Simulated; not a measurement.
In r²SCAN (plane waves, PAW), MgS in the rock salt structure (Fm-3m) relaxes to a = 5.205 Å. Mg has 6 nearest neighbours from 2.60 Å (octahedral); S has 6 nearest neighbours from 2.60 Å (octahedral). Its formation energy from the elements is -1.67 eV/atom, with no fitted shifts.

The Kohn–Sham gap is 3.47 eV (indirect). The valence maximum lies at Γ and the conduction minimum at X (3 equivalent valleys). HSE06 on the same cell gives 3.80 eV. Electrons at the band edge weigh 0.30, 0.30, 0.52 mₑ (principal values).

The bulk modulus is 79.8 GPa. The relaxed-ion elastic constants in GPa are C11 = 152, C12 = 43.9, C44 = 60.1. The elastic constants imply a Debye temperature near 588 K. Perturbation theory gives ε∞ = 4.89. Letting the ions move raises it to ε0 = 14.4. Born charges are Mg +2.30, S -2.30 e. The phonon dispersion is stable (no imaginary branch). Without the LO–TO term the highest mode at Γ lies at 237 cm⁻¹. Bader charges are Mg +1.71, S -1.71 e.

Measured, for comparison: a (Å) 5.188 [static lattice; 0 K; as given in Tamar Goldzak, Xiao Wang, Hong-Zhou Ye et al., The Journal of Chemical Physics (2022), arXiv:2208.04865] against 5.205; B₀ (GPa) 81.0 [static lattice; 0 K; as given in Tamar Goldzak, Xiao Wang, Hong-Zhou Ye et al., The Journal of Chemical Physics (2022), arXiv:2208.04865] against 79.8; ω_TO (cm⁻¹) 240 [temperature not stated; as given in Artem Chmeruk, Maribel Núñez-Valdez, Applied Physics A (2023), arXiv:2212.11645] against 237. The calculation is for a static lattice.

Symmetry was held in the r²SCAN relaxation. The references are the lowest solids computed at this level, not always the standard phases.

Potentials: the earlier of the program's two PAW sets. The files were generated under PBE; for other functionals the program regenerates the frozen cores, and for LDA and PBEsol the local potential too.
